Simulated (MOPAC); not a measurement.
Input file for MOPAC: PM7 on OH, 2S+1 = 2, a spin state set in the input, which need not be the lowest, a point of a bond scan (R = 0.975 Å).

```
PM7 1SCF PRECISE CHARGE=0 UHF MS=0.5 THREADS=1
HO

H      0.00000000 1     0.00000000 1     0.00000000 1
O      0.00000000 1     0.00000000 1     0.97469300 1
```

Output:

```
*******************************************************************************
 **                                                                           **
 **                              MOPAC v23.2.5                                **
 **                                                                           **
 *******************************************************************************
 ** MOPAC's Digital Object Identifier: https://doi.org/10.5281/zenodo.6511958 **
 **                                                                           **
 ** Please cite the open-source release paper for use of this MOPAC version:  **
 ** J. E. Moussa and J. J. P. Stewart (2026)                                  **
 ** MOPAC: An open-source semiempirical molecular orbital program             **
 ** J. Open Source Softw., 11(119), 8025, https://doi.org/10.21105/joss.08025 **
 *******************************************************************************

                              PM7 CALCULATION RESULTS

 *******************************************************************************
 *  PM7        - The PM7 Hamiltonian to be used
 *  UHF        - UNRESTRICTED HARTREE-FOCK CALCULATION
 *
 *
 *
 *                 CHARGE ON SYSTEM = 0
 *
 *
 *
 *  MS=        - IN MECI, MAGNETIC COMPONENT OF SPIN =  0.5
 *  PRECISE    - TIGHTER CRITERIA TO BE USED
 *  1SCF       - DO 1 SCF AND THEN STOP
 *  THREADS=1  - MULTI-THREADING NOT USED
 *  T=         - A TIME OF 172800.0 SECONDS REQUESTED
 *  DUMP=N     - RESTART FILE WRITTEN EVERY 7200.0 SECONDS REQUESTED
 *******************************************************************************
PM7 1SCF PRECISE CHARGE=0 UHF MS=0.5 THREADS=1
 HO

   ATOM   CHEMICAL          X               Y               Z
  NUMBER   SYMBOL      (ANGSTROMS)     (ANGSTROMS)     (ANGSTROMS)

     1       H          0.00000000  *   0.00000000  *   0.00000000  *
     2       O          0.00000000  *   0.00000000  *   0.97469300  *



          CARTESIAN COORDINATES

    NO.       ATOM           X           Y           Z

     1         H          0.0000      0.0000      0.0000
     2         O          0.0000      0.0000      0.9747

 General Reference for PM7:
 "Optimization of Parameters for Semiempirical Methods VI: More Modifications to the
 NDDO Approximations and Re-optimization of Parameters", J. J. P. Stewart, J. Mol. Mod., 1:32, 19 (2013)
 https://link.springer.com/article/10.1007/s00894-012-1667-x

           Empirical Formula: H O  =     2 atoms



      MOLECULAR POINT GROUP   :   C*v


          UHF CALCULATION, NO. OF ALPHA ELECTRONS =    4
                           NO. OF BETA  ELECTRONS =    3

 -------------------------------------------------------------------------------
 PM7 1SCF PRECISE CHARGE=0 UHF MS=0.5 THREADS=1
 HO



     1SCF WAS SPECIFIED, SO BFGS WAS NOT USED
     SCF FIELD WAS ACHIEVED


                              PM7 CALCULATION
                                                       MOPAC v23.2.5 Linux




          FINAL HEAT OF FORMATION =          7.28095 KCAL/MOL =      30.46351 KJ/MOL


          COSMO AREA              =         39.84 SQUARE ANGSTROMS
          COSMO VOLUME            =         23.34 CUBIC ANGSTROMS

          IONIZATION POTENTIAL    =         11.160369 EV
          ALPHA SOMO LUMO (EV)    =        -12.218  4.465
          BETA  SOMO LUMO (EV)    =        -11.160 -1.612
          NO. OF ALPHA ELECTRONS  =          4
          NO. OF BETA  ELECTRONS  =          3
          MOLECULAR WEIGHT        =         17.0073         POINT GROUP:  C*v

          MOLECULAR DIMENSIONS (Angstroms)

            Atom       Atom       Distance
            O     2    H     1     0.97469
            O     2    H     1     0.00000
            H     1    O     2     0.00000


          SCF CALCULATIONS        =          1





   ATOM   CHEMICAL          X               Y               Z
  NUMBER   SYMBOL      (ANGSTROMS)     (ANGSTROMS)     (ANGSTROMS)

     1       H          0.00000000  *   0.00000000  *   0.00000000  *
     2       O          0.00000000  *   0.00000000  *   0.97469300  *

                             CARTESIAN COORDINATES

   1    H        0.000000000     0.000000000     0.000000000
   2    O        0.000000000     0.000000000     0.974693000


           Empirical Formula: H O  =     2 atoms



      MOLECULAR POINT GROUP   :   C*v


          ALPHA EIGENVALUES
 -30.67519 -16.32728 -14.12187 -12.21824   4.46508


           BETA EIGENVALUES
 -26.17152 -15.18473 -11.16037  -1.61248   4.99083


              NET ATOMIC CHARGES AND DIPOLE CONTRIBUTIONS

  ATOM NO.   TYPE          CHARGE      No. of ELECS.   s-Pop       p-Pop
    1          H           0.251966        0.7480     0.74803
    2          O          -0.251966        6.2520     1.93342     4.31855
 DIPOLE           X         Y         Z       TOTAL
 POINT-CHG.     0.000     0.000    -1.180     1.180
 HYBRID        -0.000    -0.000    -0.221     0.221
 SUM           -0.000    -0.000    -1.401     1.401


          ATOMIC ORBITAL ELECTRON POPULATIONS

     Atom    s        px        py        pz
    1  H   0.74803
    2  O   1.93342   2.00000   1.00000   1.31855


                    (SZ)    =    0.500000
                    (S**2)  =    0.753333


          ATOMIC ORBITAL SPIN POPULATIONS

    Atom   Total    s     px     py     pz
         Atomic
    1  H -0.0466 -0.047
    2  O  1.0466  0.015  0.000  1.000  0.031

 **********************
 *                    *
 * JOB ENDED NORMALLY *
 *                    *
 **********************




 == MOPAC DONE ==
```

The run finished.

Cost: very roughly 0.03 core-seconds.
